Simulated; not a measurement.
In DFT-PBE with PAW potentials, MgS in the rock salt structure (Fm-3m) relaxes to a = 5.230 Å. Mg has 6 nearest neighbours from 2.61 Å (octahedral); S has 6 nearest neighbours from 2.61 Å (octahedral). Against the elements it lies at -1.44 eV/atom, with no fitted shifts.

It is gapped at this level: 2.76 eV (indirect). The valence maximum lies at Γ and the conduction minimum at X (3 equivalent valleys). The electron mass is 0.29, 0.29, 0.52 mₑ (principal values).

The bulk modulus is 73.9 GPa.

Measured, for comparison: a (Å) 5.188 [static lattice; 0 K; as given in Tamar Goldzak, Xiao Wang, Hong-Zhou Ye et al., The Journal of Chemical Physics (2022), arXiv:2208.04865] against 5.230; B₀ (GPa) 81.0 [static lattice; 0 K; as given in Tamar Goldzak, Xiao Wang, Hong-Zhou Ye et al., The Journal of Chemical Physics (2022), arXiv:2208.04865] against 73.9; ΔH_f (eV/atom) -1.79 [room temperature; 298 K; as given in Yubo Zhang, Daniil A. Kitchaev, Julia Yang et al., npj Computational Materials (2018), doi:10.1038/s41524-018-0065-z] against -1.44. The calculation is for a static lattice.

The PBE relaxation kept the symmetry of its start. The references are the lowest solids computed at this level, not always the standard phases.

Potentials: the earlier of the program's two PAW sets.
